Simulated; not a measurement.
**Rock-salt AgBr, formation enthalpy**

Reference value: -0.522 ± 0.004 eV/atom (measured, 298 K, copied from a table, unchecked, no zero-point or thermal correction; as tabulated in Wang et al. (2021), doi:10.1038/s41598-021-94550-5).

Q: Which of these levels comes closest to the reference?
A. HSE06
B. PBEsol
C. PBE-D4
D. rVV10

A: A, HSE06

```
level (code)     value (eV/atom)  difference (eV/atom)
---------------  ---------------  --------------------
PBEsol           -0.265                +0.257
PBE-D4           -0.289                +0.233
rVV10            -0.343                +0.179
HSE06            -0.486                +0.036
```

Of the ranked levels HSE06 (+0.036 eV/atom) comes nearest. Among them PBEsol (+0.257 eV/atom) misses by most. Of the ranked levels only HSE06 lands within 0.1 eV/atom. All 4 levels lie above the reference.

The measured value isn't corrected to a static lattice, so vibrations enter the comparison.  PBEsol, PBE-D4, rVV10, HSE06: an element's reference phase differs from the standard state of thermochemical tables. HSE06: exact exchange on metals is sensitive to the k mesh and can open a false gap. Each level is taken at its own relaxed cell. The program's density-functional and Hartree–Fock values are scalar-relativistic unless marked +SOC, with PAW data made under PBE.

Differences are worked out from the printed values.
